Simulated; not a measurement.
# AlBH (doublet): B97M-V, PBE0, B3LYP over a scan of the scale of all distances, 6-31G, part 3 of 3

Gaussian basis; 6-31G, all electrons in the functionals. The steps go on from the part before.

**20. B3LYP, 1.114**

in.yaml

```yaml
crystal:
  periodic: [false, false, false]
  atoms:
    - {symbol: B, position_ang: [0.000000, -0.154622, 1.688737]}
    - {symbol: Al, position_ang: [0.000000, 0.107842, -0.609722]}
    - {symbol: H, position_ang: [0.000000, -1.228368, -1.791474]}
basis:
  gaussian: {orbitals: 6-31G}
magnetization: {spin_polarized: true, initial_magnetization: 1}
hamiltonian: {xc: {name: B3LYP}}
```

Launch:

```sh
dft run in.yaml --threads 1 --pin off --events-out ev --progress --plain --max-ram 2393MiB
```

The program printed, cut to the lines that bear on the results:

```text
Functional definition: B3LYP
  name "B3LYP"
  cite "Stephens, Devlin, Chabalowski & Frisch, J. Phys. Chem. 98, 11623 (1994) doi:10.1021/j100096a001"
  cite "Becke, Phys. Rev. A 38, 3098 (1988) doi:10.1103/PhysRevA.38.3098"
  cite "Lee, Yang & Parr, Phys. Rev. B 37, 785 (1988) doi:10.1103/PhysRevB.37.785"
  cite "Vosko, Wilk & Nusair, Can. J. Phys. 58, 1200 (1980) doi:10.1139/p80-159"
[...]
296 factors; integrals over basis functions are off by at most 1.5e-4 eV
[...]
mean field -7283.53816228 eV, -267.6650905044 hartree, gradient 5.1e-6 eV, S^2 0.795857; 7 other end points of the search recorded, 0 dependent functions left out
reference -7283.53837431 eV, -267.6650982964 hartree; 10, 9 occupied and 14, 15 virtual orbitals, 296 factors
Total energy: -7283.53837431 eV, -267.6650982964 hartree
```

It took 3.7 s on 1 thread of Arm Neoverse V1, shared host.

From the report: ⟨S²⟩ of the determinant 0.796 (pure doublet: 0.75).

From 1.000: +0.098 eV.

**21. B3LYP, 1.296**

in.yaml

```yaml
crystal:
  periodic: [false, false, false]
  atoms:
    - {symbol: B, position_ang: [0.000000, -0.179883, 1.964635]}
    - {symbol: Al, position_ang: [0.000000, 0.125461, -0.709336]}
    - {symbol: H, position_ang: [0.000000, -1.429053, -2.084157]}
basis:
  gaussian: {orbitals: 6-31G}
magnetization: {spin_polarized: true, initial_magnetization: 1}
hamiltonian: {xc: {name: B3LYP}}
```

Same command.

The program printed, cut to the lines that bear on the results:

```text
Functional definition: B3LYP
  name "B3LYP"
  cite "Stephens, Devlin, Chabalowski & Frisch, J. Phys. Chem. 98, 11623 (1994) doi:10.1021/j100096a001"
  cite "Becke, Phys. Rev. A 38, 3098 (1988) doi:10.1103/PhysRevA.38.3098"
  cite "Lee, Yang & Parr, Phys. Rev. B 37, 785 (1988) doi:10.1103/PhysRevB.37.785"
  cite "Vosko, Wilk & Nusair, Can. J. Phys. 58, 1200 (1980) doi:10.1139/p80-159"
[...]
296 factors; integrals over basis functions are off by at most 1.1e-4 eV
[...]
mean field -7282.85483743 eV, -267.6399787794 hartree, gradient 8.8e-6 eV, S^2 0.770260; 8 other end points of the search recorded, 0 dependent functions left out
reference -7282.85505424 eV, -267.6399867468 hartree; 10, 9 occupied and 14, 15 virtual orbitals, 296 factors
Total energy: -7282.85505424 eV, -267.6399867468 hartree
```

Wall time 3.1 s (1 thread of Arm Neoverse V1, shared host).

From the report: ⟨S²⟩ of the determinant 0.770 (pure doublet: 0.75).

From 1.000: +0.781 eV.

**22. B3LYP, 1.507**

in.yaml

```yaml
crystal:
  periodic: [false, false, false]
  atoms:
    - {symbol: B, position_ang: [0.000000, -0.209170, 2.284495]}
    - {symbol: Al, position_ang: [0.000000, 0.145887, -0.824822]}
    - {symbol: H, position_ang: [0.000000, -1.661715, -2.423476]}
basis:
  gaussian: {orbitals: 6-31G}
magnetization: {spin_polarized: true, initial_magnetization: 1}
hamiltonian: {xc: {name: B3LYP}}
```

Launched as before.

The program printed, cut to the lines that bear on the results:

```text
Functional definition: B3LYP
  name "B3LYP"
  cite "Stephens, Devlin, Chabalowski & Frisch, J. Phys. Chem. 98, 11623 (1994) doi:10.1021/j100096a001"
  cite "Becke, Phys. Rev. A 38, 3098 (1988) doi:10.1103/PhysRevA.38.3098"
  cite "Lee, Yang & Parr, Phys. Rev. B 37, 785 (1988) doi:10.1103/PhysRevB.37.785"
  cite "Vosko, Wilk & Nusair, Can. J. Phys. 58, 1200 (1980) doi:10.1139/p80-159"
[...]
296 factors; integrals over basis functions are off by at most 1.7e-4 eV
[...]
mean field -7281.91074529 eV, -267.6052840332 hartree, gradient 8.0e-6 eV, S^2 0.758221; 5 other end points of the search recorded, 0 dependent functions left out
reference -7281.91097085 eV, -267.6052923221 hartree; 10, 9 occupied and 14, 15 virtual orbitals, 296 factors
Total energy: -7281.91097085 eV, -267.6052923221 hartree
```

Run time: 2 s. Hardware: 1 thread of Arm Neoverse V1, shared host.

From the report: ⟨S²⟩ of the determinant 0.758 (pure doublet: 0.75).

From 1.000: +1.725 eV.

**23. B3LYP, 1.732**

in.yaml

```yaml
crystal:
  periodic: [false, false, false]
  atoms:
    - {symbol: B, position_ang: [0.000000, -0.240400, 2.625577]}
    - {symbol: Al, position_ang: [0.000000, 0.167668, -0.947970]}
    - {symbol: H, position_ang: [0.000000, -1.909814, -2.785309]}
basis:
  gaussian: {orbitals: 6-31G}
magnetization: {spin_polarized: true, initial_magnetization: 1}
hamiltonian: {xc: {name: B3LYP}}
```

Launched as before.

The program printed, cut to the lines that bear on the results:

```text
Functional definition: B3LYP
  name "B3LYP"
  cite "Stephens, Devlin, Chabalowski & Frisch, J. Phys. Chem. 98, 11623 (1994) doi:10.1021/j100096a001"
  cite "Becke, Phys. Rev. A 38, 3098 (1988) doi:10.1103/PhysRevA.38.3098"
  cite "Lee, Yang & Parr, Phys. Rev. B 37, 785 (1988) doi:10.1103/PhysRevB.37.785"
  cite "Vosko, Wilk & Nusair, Can. J. Phys. 58, 1200 (1980) doi:10.1139/p80-159"
[...]
296 factors; integrals over basis functions are off by at most 2.1e-4 eV
[...]
mean field -7281.07324233 eV, -267.5745063670 hartree, gradient 7.8e-6 eV, S^2 0.775677; 5 other end points of the search recorded, 0 dependent functions left out
reference -7281.07347728 eV, -267.5745150013 hartree; 10, 9 occupied and 14, 15 virtual orbitals, 296 factors
Total energy: -7281.07347728 eV, -267.5745150013 hartree
```

It took 2.6 s on 1 thread of Arm Neoverse V1, shared host.

From the report: ⟨S²⟩ of the determinant 0.776 (pure doublet: 0.75).

From 1.000: +2.563 eV.

**24. B3LYP, 1.979**

in.yaml

```yaml
crystal:
  periodic: [false, false, false]
  atoms:
    - {symbol: B, position_ang: [0.000000, -0.274683, 3.000010]}
    - {symbol: Al, position_ang: [0.000000, 0.191579, -1.083160]}
    - {symbol: H, position_ang: [0.000000, -2.182172, -3.182521]}
basis:
  gaussian: {orbitals: 6-31G}
magnetization: {spin_polarized: true, initial_magnetization: 1}
hamiltonian: {xc: {name: B3LYP}}
```

Same command.

The program printed, cut to the lines that bear on the results:

```text
Functional definition: B3LYP
  name "B3LYP"
  cite "Stephens, Devlin, Chabalowski & Frisch, J. Phys. Chem. 98, 11623 (1994) doi:10.1021/j100096a001"
  cite "Becke, Phys. Rev. A 38, 3098 (1988) doi:10.1103/PhysRevA.38.3098"
  cite "Lee, Yang & Parr, Phys. Rev. B 37, 785 (1988) doi:10.1103/PhysRevB.37.785"
  cite "Vosko, Wilk & Nusair, Can. J. Phys. 58, 1200 (1980) doi:10.1139/p80-159"
[...]
297 factors; integrals over basis functions are off by at most 2.0e-4 eV
[...]
mean field -7280.43082177 eV, -267.5508978467 hartree, gradient 3.8e-6 eV, S^2 1.112333; 12 other end points of the search recorded, 0 dependent functions left out
reference -7280.43106152 eV, -267.5509066573 hartree; 10, 9 occupied and 14, 15 virtual orbitals, 297 factors
Total energy: -7280.43106152 eV, -267.5509066573 hartree
```

Wall time 5.5 s (1 thread of Arm Neoverse V1, shared host).

From the report: ⟨S²⟩ of the determinant 1.112 (pure doublet: 0.75).

From 1.000: +3.205 eV.

**25. B3LYP, 2.377**

in.yaml

```yaml
crystal:
  periodic: [false, false, false]
  atoms:
    - {symbol: B, position_ang: [0.000000, -0.329925, 3.603347]}
    - {symbol: Al, position_ang: [0.000000, 0.230108, -1.300996]}
    - {symbol: H, position_ang: [0.000000, -2.621032, -3.822563]}
basis:
  gaussian: {orbitals: 6-31G}
magnetization: {spin_polarized: true, initial_magnetization: 1}
hamiltonian: {xc: {name: B3LYP}}
```

The command is unchanged.

The program printed, cut to the lines that bear on the results:

```text
Functional definition: B3LYP
  name "B3LYP"
  cite "Stephens, Devlin, Chabalowski & Frisch, J. Phys. Chem. 98, 11623 (1994) doi:10.1021/j100096a001"
  cite "Becke, Phys. Rev. A 38, 3098 (1988) doi:10.1103/PhysRevA.38.3098"
  cite "Lee, Yang & Parr, Phys. Rev. B 37, 785 (1988) doi:10.1103/PhysRevB.37.785"
  cite "Vosko, Wilk & Nusair, Can. J. Phys. 58, 1200 (1980) doi:10.1139/p80-159"
[...]
297 factors; integrals over basis functions are off by at most 3.6e-4 eV
[...]
mean field -7279.90198346 eV, -267.5314633974 hartree, gradient 8.6e-6 eV, S^2 1.462058; 14 other end points of the search recorded, 0 dependent functions left out
reference -7279.90224388 eV, -267.5314729676 hartree; 10, 9 occupied and 14, 15 virtual orbitals, 297 factors
Total energy: -7279.90224388 eV, -267.5314729676 hartree
```

It took 9 s on 1 thread of Arm Neoverse V1, shared host.

From the report: ⟨S²⟩ of the determinant 1.462 (pure doublet: 0.75). The determinant is far from a pure spin state, so its energy mixes those of several spin states (harmless only where they are near-degenerate, as at dissociation).

From 1.000: +3.734 eV.

**26. The comparison**

The yardstick is full CI for this spin, exact in this basis with these frozen cores. It comes from earlier runs at the same points. Energies in eV, counted from 1.000; blanks weren't run or aren't comparable.

```
 level  0.883  1.000  1.114  1.296  1.507  1.732  1.979  2.377
   FCI  1.060  0.000  0.017  0.624  1.404  2.052  2.575  3.057
B97M-V         0.000  0.149  0.862  1.835  2.701  3.439  4.147
  PBE0         0.000  0.202  0.946  1.976  2.879  3.532  4.015
 B3LYP         0.000  0.098  0.781  1.725  2.563  3.205  3.734
```

Largest miss and mean time a point (FCI took 36 s a point; shared hosts):

```
 level  largest miss (eV)  where  time a point
B97M-V             +1.090  2.377          23 s
  PBE0             +0.958  2.377         3.8 s
 B3LYP             +0.677  2.377         4.4 s
```

**27. Outcome**

What follows sums up all 3 parts.

```
             quantity              value
span of the FCI curve           3.057 eV
 largest miss, B97M-V  +1.090 eV (2.377)
   largest miss, PBE0  +0.958 eV (2.377)
  largest miss, B3LYP  +0.677 eV (2.377)
```

**Reading.** Of the functionals, B3LYP keep the smallest largest miss at the points compared (at most 0.677 eV) and B97M-V strays most (1.090 eV, at 2.377). B97M-V, PBE0, B3LYP clearly break the spin symmetry at some points (⟨S²⟩ up to 0.82 above the pure value), so energy there is bought with a mixed spin. Functionals and the yardstick converge differently with the basis, so part of each miss in 6-31G is the basis.
